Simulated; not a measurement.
# C4H4N2: single points with varied inputs, part 2 of 2

Gaussian basis; the settings change from run to run.

## Step 7: revPBE/ANO-RCC-VTZP

This run has charge -1, multiplicity 2, restricted open-shell orbitals, density fitting with cc-pVTZ-jkfit, a grid of angular degree 23, D3(BJ) with three-body dispersion, the search for lower states set to off.

The input, in.yaml:

```yaml
crystal:
  periodic: [false, false, false]
  atoms:
    - {symbol: C, position_ang: [0.803829, -0.300944, -0.624348]}
    - {symbol: C, position_ang: [0.096688, -1.007362, 0.319988]}
    - {symbol: C, position_ang: [-0.915591, -0.325758, 0.983120]}
    - {symbol: N, position_ang: [-1.221125, 0.943415, 0.750665]}
    - {symbol: N, position_ang: [-0.543511, 1.620334, -0.154235]}
    - {symbol: C, position_ang: [0.435217, 1.023662, -0.820763]}
    - {symbol: H, position_ang: [1.611468, -0.744774, -1.194101]}
    - {symbol: H, position_ang: [0.309226, -2.045682, 0.544941]}
    - {symbol: H, position_ang: [-1.519771, -0.811851, 1.742154]}
    - {symbol: H, position_ang: [0.943572, 1.648960, -1.547420]}
basis:
  gaussian: {orbitals: ANO-RCC-VTZP, fitting: {mean_field: cc-pVTZ-jkfit}, final_grid: {core_spheres: 8, valence_spheres: 7, degree: 23}}
total_charge: -1
magnetization: {spin_polarized: false, initial_magnetization: 1}
hamiltonian: {xc: {name: revPBE}, dispersion: d3bjatm}
scf: {lower_state_search: off}
output: {forces: true}
```

Command:

```bash
$ dft run in.yaml --threads 4 --pin off --events-out ev --progress --plain --max-ram 10444MiB
```

Standard output, shortened:

```text
Functional definition: revPBE
  name "revPBE"
  cite "Zhang & Yang, Phys. Rev. Lett. 80, 890 (1998) doi:10.1103/PhysRevLett.80.890"
  cite "Perdew, Burke & Ernzerhof, Phys. Rev. Lett. 77, 3865 (1996) doi:10.1103/PhysRevLett.77.3865"
[...]
594 factors; integrals over basis functions are off by at most 4.1e-1 eV
[...]
mean field -7195.53846078 eV, -264.4311611225 hartree, gradient 2.2e-6 eV, S^2 0.750000; 0 other end points of the search recorded, 0 dependent functions left out
[...]
reference -7195.53852927 eV, -264.4311636394 hartree; 22, 21 occupied and 214, 215 virtual orbitals, 594 factors
Total energy: -7196.17940546 eV, -264.4547154050 hartree
Relativity: scalar
Atom 0 at     0.803829    -0.300944    -0.624348 Å, force     1.036110     0.495295    -0.877368 eV/Å
Atom 1 at     0.096688    -1.007362     0.319988 Å, force    -0.705889    -0.911880     0.736594 eV/Å
Atom 2 at    -0.915591    -0.325758     0.983120 Å, force     0.260842    -0.570288    -0.019541 eV/Å
Atom 3 at    -1.221125     0.943415     0.750665 Å, force    -1.449418     0.039912     1.722796 eV/Å
Atom 4 at    -0.543511     1.620334    -0.154235 Å, force     0.104170     1.836565    -1.280477 eV/Å
Atom 5 at     0.435217     1.023662    -0.820763 Å, force     0.453639    -0.400863    -0.173286 eV/Å
Atom 6 at     1.611468    -0.744774    -1.194101 Å, force     0.227076    -0.136609    -0.165146 eV/Å
Atom 7 at     0.309226    -2.045682     0.544941 Å, force     0.079427    -0.301650     0.036844 eV/Å
Atom 8 at    -1.519771    -0.811851     1.742154 Å, force    -0.188740    -0.184068     0.242219 eV/Å
Atom 9 at     0.943572     1.648960    -1.547420 Å, force     0.182783     0.133585    -0.222634 eV/Å
Dipole moment:    -0.668297     0.387830     0.428139 e Å
Checks for a lower state left out: stability, starts, cluster_reference, orbital_swaps, neighbouring_geometries, increment
```

Wall time 11 s (4 threads of Arm Neoverse V2, shared host).

Largest force 2.252 eV/Å.

## Step 8: PBE0-DH/def2-TZVPD

This run has unrestricted orbitals, density fitting with cc-pVTZ-jkfit, relativity set to none, the search for lower states set to full.

Edit in.yaml of step 7 so:

```diff
@@ -14,7 +14,6 @@
 basis:
-  gaussian: {orbitals: ANO-RCC-VTZP, fitting: {mean_field: cc-pVTZ-jkfit}, final_grid: {core_spheres: 8, valence_spheres: 7, degree: 23}}
-total_charge: -1
-magnetization: {spin_polarized: false, initial_magnetization: 1}
-hamiltonian: {xc: {name: revPBE}, dispersion: d3bjatm}
-scf: {lower_state_search: off}
+  gaussian: {orbitals: def2-TZVPD, fitting: {mean_field: cc-pVTZ-jkfit}}
+magnetization: {spin_polarized: true, initial_magnetization: 0}
+hamiltonian: {xc: {name: PBE0-DH}, pseudopotentials: {relativity: none}}
+scf: {lower_state_search: full}
 output: {forces: true}
```

Same command.

Standard output, shortened:

```text
Functional definition: PBE0-DH
  name "PBE0-DH"
  cite "Brémond & Adamo, J. Chem. Phys. 135, 024106 (2011) doi:10.1063/1.3604569"
  cite "Perdew, Burke & Ernzerhof, Phys. Rev. Lett. 77, 3865 (1996) doi:10.1103/PhysRevLett.77.3865"
[...]
594 factors; integrals over basis functions are off by at most 4.9e-1 eV
[...]
mean field -7181.53800920 eV, -263.9166540166 hartree, gradient 6.0e-6 eV, S^2 0.000000; 2 other end points of the search recorded, 0 dependent functions left out
6 core orbitals not correlated: weight in the atoms' cores, before any rotation towards them, 1.000 or more for the frozen orbitals, at most 0.000 for the correlated occupied ones
reference -7181.53803049 eV, -263.9166547991 hartree; 15, 15 occupied and 237, 237 virtual orbitals, 594 factors
second order -34.02672225 eV of doubles, -0.00000000 eV of singles
[...]
Total energy: -7185.79137077 eV, -264.0729621714 hartree
Atom 0 at     0.803829    -0.300944    -0.624348 Å, force    -0.037781    -0.001068     0.035629 eV/Å
Atom 1 at     0.096688    -1.007362     0.319988 Å, force     0.007813     0.044576    -0.025488 eV/Å
Atom 2 at    -0.915591    -0.325758     0.983120 Å, force    -0.013314     0.068674    -0.015475 eV/Å
Atom 3 at    -1.221125     0.943415     0.750665 Å, force     0.160184    -0.095058    -0.110253 eV/Å
Atom 4 at    -0.543511     1.620334    -0.154235 Å, force     0.047881    -0.207261     0.039908 eV/Å
Atom 5 at     0.435217     1.023662    -0.820763 Å, force    -0.053555     0.028529     0.038081 eV/Å
Atom 6 at     1.611468    -0.744774    -1.194101 Å, force    -0.090608     0.052213     0.062926 eV/Å
Atom 7 at     0.309226    -2.045682     0.544941 Å, force    -0.025823     0.116937    -0.023589 eV/Å
Atom 8 at    -1.519771    -0.811851     1.742154 Å, force     0.070154     0.063706    -0.091069 eV/Å
Atom 9 at     0.943572     1.648960    -1.547420 Å, force    -0.064950    -0.071248     0.089330 eV/Å
Dipole moment:     0.491492    -0.714065    -0.166120 e Å
```

It took 21 s on 4 threads of Arm Neoverse V2, shared host; peak memory 1.1 GiB.

Largest force 0.216 eV/Å, dipole 4.24 D, ⟨S²⟩ 0.000.

## Step 9: rPW86-PBE/def2-TZVPD

Options: charge +1, multiplicity 2, finite nuclei, D4 dispersion.

Edit in.yaml of step 8 so:

```diff
@@ -14,6 +14,5 @@
 basis:
-  gaussian: {orbitals: def2-TZVPD, fitting: {mean_field: cc-pVTZ-jkfit}}
-magnetization: {spin_polarized: true, initial_magnetization: 0}
-hamiltonian: {xc: {name: PBE0-DH}, pseudopotentials: {relativity: none}}
-scf: {lower_state_search: full}
-output: {forces: true}
+  gaussian: {orbitals: def2-TZVPD, nuclear_model: gaussian}
+total_charge: 1
+magnetization: {spin_polarized: true, initial_magnetization: 1}
+hamiltonian: {xc: {name: rPW86-PBE}, dispersion: d4}
```

Launched as before.

Standard output:

```text
Functional definition: rPW86-PBE
  name "rPW86-PBE"
  cite "Murray, Lee & Langreth, J. Chem. Theory Comput. 5, 2754 (2009) doi:10.1021/ct900365q"
  cite "Perdew, Burke & Ernzerhof, Phys. Rev. Lett. 77, 3865 (1996) doi:10.1103/PhysRevLett.77.3865"
  parent pbe
  exchange = rpw86_x
  correlation = pbe_c
1258 factors; their error is unknown
mean field evaluation 1: about -7187.2451 eV, gradient 5.5e1 eV
mean field evaluation 2: about -7164.8196 eV, gradient 8.1e1 eV
mean field evaluation 4: about -7201.1838 eV, gradient 6.0e0 eV
mean field evaluation 8: about -7201.3399 eV, gradient 8.9e-2 eV
mean field evaluation 16: about -7201.2843 eV, gradient 8.6e-3 eV
mean field evaluation 32: about -7200.7527 eV, gradient 2.7e0 eV
mean field -7201.28426576 eV, -264.6423155609 hartree, gradient 2.9e-5 eV, S^2 0.753411; 3 other end points of the search recorded, 0 dependent functions left out
reference -7201.28437224 eV, -264.6423194741 hartree; 21, 20 occupied and 237, 238 virtual orbitals, 1258 factors
Total energy: -7201.52304967 eV, -264.6510907076 hartree
```

It took 17 s on 4 threads of Arm Neoverse V2, shared host; peak memory 0.63 GiB.

⟨S²⟩ 0.753.

## Step 10: CAM-B3LYP/cc-pVTZ-DK

This run has charge -1, multiplicity 2, coordinates scaled by 1.12, a grid of angular degree 47, a point charge of 2.00 e beside it.

The input, in.yaml:

```yaml
crystal:
  periodic: [false, false, false]
  atoms:
    - {symbol: C, position_ang: [0.900288, -0.337058, -0.699270]}
    - {symbol: C, position_ang: [0.108290, -1.128245, 0.358386]}
    - {symbol: C, position_ang: [-1.025461, -0.364849, 1.101094]}
    - {symbol: N, position_ang: [-1.367660, 1.056624, 0.840745]}
    - {symbol: N, position_ang: [-0.608732, 1.814774, -0.172744]}
    - {symbol: C, position_ang: [0.487443, 1.146501, -0.919255]}
    - {symbol: H, position_ang: [1.804845, -0.834147, -1.337393]}
    - {symbol: H, position_ang: [0.346333, -2.291164, 0.610334]}
    - {symbol: H, position_ang: [-1.702143, -0.909274, 1.951212]}
    - {symbol: H, position_ang: [1.056800, 1.846835, -1.733110]}
basis:
  gaussian: {orbitals: cc-pVTZ-DK, final_grid: {core_spheres: 20, valence_spheres: 16, degree: 47}, point_charges: [{charge: 2.00, position_ang: [6.289, -0.636, 0.515]}]}
total_charge: -1
magnetization: {spin_polarized: true, initial_magnetization: 1}
hamiltonian: {xc: {name: CAM-B3LYP}}
output: {forces: true}
```

Same command.

Standard output, shortened:

```text
Functional definition: CAM-B3LYP
  name "CAM-B3LYP"
  cite "Yanai, Tew & Handy, Chem. Phys. Lett. 393, 51 (2004) doi:10.1016/j.cplett.2004.06.011"
  cite "Iikura, Tsuneda, Yanai & Hirao, J. Chem. Phys. 115, 3540 (2001) doi:10.1063/1.1383587"
  cite "Becke, Phys. Rev. A 38, 3098 (1988) doi:10.1103/PhysRevA.38.3098"
  cite "Lee, Yang & Parr, Phys. Rev. B 37, 785 (1988) doi:10.1103/PhysRevB.37.785"
  cite "Vosko, Wilk & Nusair, Can. J. Phys. 58, 1200 (1980) doi:10.1139/p80-159"
[...]
  # Exact exchange under (alpha + beta erf(omega r))/r, Becke's under what is left of 1/r.
[...]
1256 factors; their error is unknown
312 factors; integrals over basis functions are off by at most 1.4e-5 eV
[...]
mean field -7194.13942860 eV, -264.3797476381 hartree, gradient 2.7e-5 eV, S^2 0.800081; 2 other end points of the search recorded, 0 dependent functions left out
[...]
Relativity: scalar
Atom 0 at     0.900288    -0.337058    -0.699270 Å, force    -0.515151     2.277161     0.058108 eV/Å
Atom 1 at     0.108290    -1.128245     0.358386 Å, force    -1.516439     1.230332     1.158076 eV/Å
Atom 2 at    -1.025461    -0.364849     1.101094 Å, force     1.669180     1.212895    -2.015526 eV/Å
Atom 3 at    -1.367660     1.056624     0.840745 Å, force     2.214779    -3.897325    -0.394918 eV/Å
Atom 4 at    -0.608732     1.814774    -0.172744 Å, force     3.031313    -3.363798    -1.348898 eV/Å
Atom 5 at     0.487443     1.146501    -0.919255 Å, force    -1.398228    -1.563703     2.024157 eV/Å
Atom 6 at     1.804845    -0.834147    -1.337393 Å, force    -2.298290     1.216739     1.491466 eV/Å
Atom 7 at     0.346333    -2.291164     0.610334 Å, force    -0.712125     3.092036    -0.699853 eV/Å
Atom 8 at    -1.702143    -0.909274     1.951212 Å, force     1.821362     1.512638    -2.336977 eV/Å
Atom 9 at     1.056800     1.846835    -1.733110 Å, force    -1.575070    -1.817009     2.135420 eV/Å
Dipole moment:    -0.106741    -0.391580    -0.000021 e Å
```

Wall time 24 s (4 threads of Arm Neoverse V2, shared host); peak memory 1.1 GiB.

Largest force 4.725 eV/Å, ⟨S²⟩ 0.800.

## Step 11: All runs side by side

| level | charge | multiplicity | geometry | functions | energy (eV) | time |
| --- | --- | --- | --- | --- | --- | --- |
| LC-wPBE/6-31G | 0 | 1 | relaxed, point charge | 62 | -7184.056 | 0.95 s |
| B3LYP5/x2c-TZVPPall | 0 | 1 | relaxed | 242 | -7193.439 | 3.5 s |
| B3LYP/aug-pcseg-2 | 0 | 1 | shaken | 368 | -7185.414 | 45 s |
| wB97/def2-SVPD | 0 | 1 | relaxed | 152 | -7185.186 | 3.1 s |
| HSE06/def2-SVP | 0 | 1 | relaxed | 104 | -7177.720 | 0.9 s |
| revPBE/ANO-RCC-VTZP | -1 | 2 | relaxed | 236 | -7196.179 | 11 s |
| PBE0-DH/def2-TZVPD | 0 | 1 | relaxed | 258 | -7185.791 | 21 s |
| rPW86-PBE/def2-TZVPD | 1 | 2 | relaxed | 258 | -7201.523 | 17 s |
| CAM-B3LYP/cc-pVTZ-DK | -1 | 2 | scaled, point charge | 236 | -7194.140 | 24 s |

## Step 12: Summary of results

The summary covers parts 1 to 2.

```
                                         quantity                    value
                                             runs                        9
                                         quickest    HSE06/def2-SVP, 0.9 s
                                          slowest  B3LYP/aug-pcseg-2, 45 s
spread of total energies, same state and geometry                  15.7 eV
                  dipole, same state and geometry           4.17 to 4.24 D
```

In words: B3LYP/aug-pcseg-2 took 49 times as long as HSE06/def2-SVP. The jobs differ in tasks and options as well as level. Total energies at one charge and spin differ by 16 eV between levels, so only differences within one level mean anything. At the PBE0-D4/def2-TZVP geometry and in the same state, runs without warnings or point charges leave forces up to 0.38 eV/Å (B3LYP5/x2c-TZVPPall).
